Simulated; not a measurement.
# B3LYP/6-31G(d) (Cartesian functions) run of C2H4O2 (SMILES CC(=O)O)

Aim: the vertical electron affinity of C2H4O2 at B3LYP/6-31G* (Cartesian functions), from 2 runs. 

The calculation is run with an electronic-structure code.

**What is known from experiment.**

Acetic acid, CH₃COOH: gas-phase and matrix-isolation measurements

Gas-phase ¹H NMR gives both a property of the single molecule and the energetics of its pairing. In the monomer the OH proton resonates 3.76 ppm from the CH₃ protons, a difference obtained by extrapolating vapour data at 423 K to zero pressure [1]. A global fit to shifts measured between 25 and 100 °C gives, per mole of cyclic dimer formed, an enthalpy of −15.4 ± 0.5 kcal/mol and an entropy of −36.6 ± 1.5 cal/(mol K) at 1 atm; the fit is worse at lower temperature [1].

Earlier infrared, vapour-density and thermal-conductivity work, quoted in the same paper, puts the dimerisation enthalpy at about −15 kcal/mol [1], in agreement with the NMR result.

Infrared spectroscopy of acetic acid in solid xenon at 10 K shows a narrow band at 3535 cm⁻¹, assigned to the O–H stretch of isolated molecules, with DFT simulations aiding the band identification [2]. Anharmonicity places this fundamental below the harmonic frequency by roughly 200 cm⁻¹.

The vacuum-ultraviolet absorption spectrum of the gas has a band maximum near 148.5 nm, a value quoted from earlier work [2]. This is not an adiabatic excitation energy.

Gas-phase ion energetics, also quoted from earlier work, give a first ionisation energy of 10.62 ± 0.02 eV and a proton affinity of 783 ± 1 kJ/mol, the latter for protonation at the carbonyl oxygen [3].

Sources

[1] "Dimerization of Acetic Acid in the Gas Phase—NMR Experiments and Quantum-Chemical Calculations" (2020, doi:10.3390/molecules25092150)
[2] "UV-photoprocessing of acetic acid (CH3COOH)-bearing interstellar ice analogs" (2023, arXiv:2312.01845)
[3] "Proton affinities and ion enthalpies" (2017, doi:10.1177/1469066717728451)

This is context; the session makes no direct comparison.

## 1. The system as given

C2H4O2: 8 atoms, total charge 0, spin state singlet. SMILES: `CC(=O)O`. The coordinates come from a PBE0-D4/def2-TZVP relaxation.

Bond lengths: C1–C2 1.495 Å, C2–O3 1.200 Å, C2–O4 1.346 Å, C1–H5 1.092 Å, C1–H6 1.092 Å, C1–H7 1.087 Å, O4–H8 0.968 Å. Angles: C1–C2–O3 126.0°, C1–C2–O4 111.6°, O3–C2–O4 122.4°, C2–C1–H5 109.8°, C2–C1–H6 109.8°, C2–C1–H7 109.6°, C2–O4–H8 106.4°, H5–C1–H6 107.3°, H5–C1–H7 110.2°, H6–C1–H7 110.2°.

## 2. The energy at B3LYP/6-31G(d) (Cartesian functions)

in.yaml

```yaml
crystal:
  periodic: [false, false, false]
  atoms:
    - symbol: C
      position_ang: [-0.014500, 0.930100, -0.238800]
    - symbol: C
      position_ang: [0.292500, -0.474400, 0.172400]
    - symbol: O
      position_ang: [1.373300, -0.900900, 0.472400]
    - symbol: O
      position_ang: [-0.812400, -1.243900, 0.171800]
    - symbol: H
      position_ang: [-0.453400, 0.934500, -1.238300]
    - symbol: H
      position_ang: [-0.751800, 1.361000, 0.441100]
    - symbol: H
      position_ang: [0.897000, 1.521400, -0.227000]
    - symbol: H
      position_ang: [-0.530700, -2.127900, 0.446200]
basis:
  gaussian:
    orbitals: "6-31G*"
hamiltonian:
  xc: {name: B3LYP}
accuracy: high
output: {orbitals: {seedname: orbitals}}
```

Started as:

```console
$ dft run in.yaml --threads 1 --pin off --max-ram 3480MiB --events-out events.jsonl --progress --plain --runs-dir runs
```

The log of the run:

```text
Warning: RAYON_NUM_THREADS=1 ignored (pool sized by the plan → 1); use --threads N
Functional definition: B3LYP
  name "B3LYP"
  parameter a0 = 0.2
  parameter ax = 0.72
  parameter ac = 0.81
  exchange = (1 - a0 - ax)*slater_x + ax*b88_x + a0*exact_x
  correlation = (1 - ac)*vwn_rpa_c + ac*lyp_c
1526 factors; integrals over basis functions are off by at most 3.2e-9 eV
mean field evaluation 1: about -6227.0882 eV, gradient 6.0e1 eV
mean field evaluation 2: about -6220.5414 eV, gradient 8.6e1 eV
mean field evaluation 4: about -6233.6003 eV, gradient 3.6e0 eV
mean field evaluation 8: about -6233.6187 eV, gradient 2.6e-1 eV
mean field evaluation 16: about -6233.6188 eV, gradient 4.4e-6 eV
mean field -6233.61879981 eV, -229.0812655946 hartree, gradient 3.1e-8 eV, S^2 0.000000; 0 other end points of the search recorded, 0 dependent functions left out
reference -6233.61882801 eV, -229.0812666306 hartree; 16, 16 occupied and 52, 52 virtual orbitals, 1526 factors
Total energy: -6233.61882801 eV, -229.0812666306 hartree
```

Wall time 3.6 s (1 thread of Arm Neoverse V2, shared host); peak memory 0.19 GiB.

## 3. The doublet anion, same level

run.yaml

```yaml
crystal:
  periodic: [false, false, false]
  atoms:
    - {symbol: C, position_ang: [-0.014500, 0.930100, -0.238800]}
    - {symbol: C, position_ang: [0.292500, -0.474400, 0.172400]}
    - {symbol: O, position_ang: [1.373300, -0.900900, 0.472400]}
    - {symbol: O, position_ang: [-0.812400, -1.243900, 0.171800]}
    - {symbol: H, position_ang: [-0.453400, 0.934500, -1.238300]}
    - {symbol: H, position_ang: [-0.751800, 1.361000, 0.441100]}
    - {symbol: H, position_ang: [0.897000, 1.521400, -0.227000]}
    - {symbol: H, position_ang: [-0.530700, -2.127900, 0.446200]}
basis:
  gaussian:
    orbitals: "6-31G*"
total_charge: -1
magnetization:
  spin_polarized: true
  initial_magnetization: 1
hamiltonian:
  xc: {name: B3LYP}
accuracy: high
output: {orbitals: {seedname: orbitals}}
```

Started as:

```console
$ dft run run.yaml --threads 1 --pin off --max-ram 3480MiB --events-out events.jsonl --progress --plain --runs-dir runs
```

The log of the run:

```text
Warning: RAYON_NUM_THREADS=1 ignored (pool sized by the plan → 1); use --threads N
Functional definition: B3LYP
  name "B3LYP"
  parameter a0 = 0.2
  parameter ax = 0.72
  parameter ac = 0.81
  exchange = (1 - a0 - ax)*slater_x + ax*b88_x + a0*exact_x
  correlation = (1 - ac)*vwn_rpa_c + ac*lyp_c
1527 factors; integrals over basis functions are off by at most 3.2e-9 eV
mean field evaluation 1: about -6227.4147 eV, gradient 2.7e1 eV
mean field evaluation 2: about -6217.8762 eV, gradient 5.1e1 eV
mean field evaluation 4: about -6230.2188 eV, gradient 3.3e0 eV
mean field evaluation 8: about -6230.4071 eV, gradient 7.7e-1 eV
mean field evaluation 16: about -6230.4100 eV, gradient 6.5e-4 eV
mean field evaluation 32: about -6230.4100 eV, gradient 1.3e-7 eV
mean field -6230.40999595 eV, -228.9633442276 hartree, gradient 6.0e-8 eV, S^2 0.752915; 3 other end points of the search recorded, 0 dependent functions left out
reference -6230.41002564 eV, -228.9633453185 hartree; 17, 16 occupied and 51, 52 virtual orbitals, 1527 factors
Total energy: -6230.41002564 eV, -228.9633453185 hartree
```

It took 11 s on 1 thread of Arm Neoverse V2, shared host; peak memory 0.27 GiB.

## 4. Results

At B3LYP/6-31G* (Cartesian functions):

| quantity | value |
| --- | --- |
| singlet C2H4O2: total energy | -229.08127 Eh |
| singlet C2H4O2: HOMO energy | -7.47 eV |
| singlet C2H4O2: LUMO energy | 0.40 eV |
| singlet C2H4O2: HOMO–LUMO gap | 7.87 eV |
| doublet anion: total energy | -228.96335 Eh |
| doublet anion: HOMO energy (highest over α and β) | 6.00 eV |
| doublet anion: LUMO energy (lowest over α and β) | 7.88 eV |
| doublet anion: ⟨S²⟩ | 0.753 |
| vertical electron affinity (to the doublet anion) | -3.209 eV |

What this shows: The anion lies 3.21 eV (310 kJ/mol) above the neutral: the electron isn't bound at this level, and such a value depends on the basis. Without diffuse functions anions come out too high. The HOMO of this anion lies above zero, so its frontier levels hang on the basis. The HOMO (doublet anion) lies at positive energy, 6.00 eV: either the electron is unbound or self-interaction and a compact basis push the level up; values depend on the basis.
